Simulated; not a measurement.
TlInTe2 (I4/mcm, No. 140) was calculated with LDA (PAW).

Numerical settings: plane-wave cutoff 520 eV, 6×6×6 k mesh, Fermi–Dirac smearing 0.01 eV, scalar-relativistic PAW data made under PBE.

Cell (relaxed at this level):

```cif
data_In2Te4Tl2
_chemical_formula_sum 'Tl2 In2 Te4'
_space_group_name_H-M_alt 'P 1'
_space_group_IT_number 1
_cell_length_a 6.83656
_cell_length_b 6.83656
_cell_length_c 6.83656
_cell_angle_alpha 105.396
_cell_angle_beta 105.396
_cell_angle_gamma 117.970
loop_
_space_group_symop_operation_xyz
  'x, y, z'
loop_
_atom_site_label
_atom_site_type_symbol
_atom_site_fract_x
_atom_site_fract_y
_atom_site_fract_z
_atom_site_occupancy
Tl1 Tl 0.25000 0.25000 0.00000 1
Tl2 Tl 0.75000 0.75000 0.00000 1
In1 In 0.75000 0.25000 0.50000 1
In2 In 0.25000 0.75000 0.50000 1
Te1 Te 0.68604 0.18604 0.87208 1
Te2 Te 0.18604 0.31396 0.50000 1
Te3 Te 0.31396 0.81396 0.12792 1
Te4 Te 0.81396 0.68604 0.50000 1
```

Q: What does this level give for the band gap, smallest direct gap on the k points sampled and Γ–Γ gap?

A: 
- band gap = 0.13 eV
- smallest direct gap on the k points sampled = 0.25 eV
- Γ–Γ gap = 2.28 eV

Measured, for comparison: band gap 0.75 ± 0.05 eV (temperature not stated, midpoint of the printed range, thermal gap, spread of authors; as tabulated in arXiv:0804.1639).

Note: the volume lies 7 % below that of the published cell.

Spin–orbit coupling is not included; it can close the smallest gap of 0.13 eV.

The computed numbers hold no vibrational or temperature effects.

Cost on a shared machine: roughly 50 core-seconds.
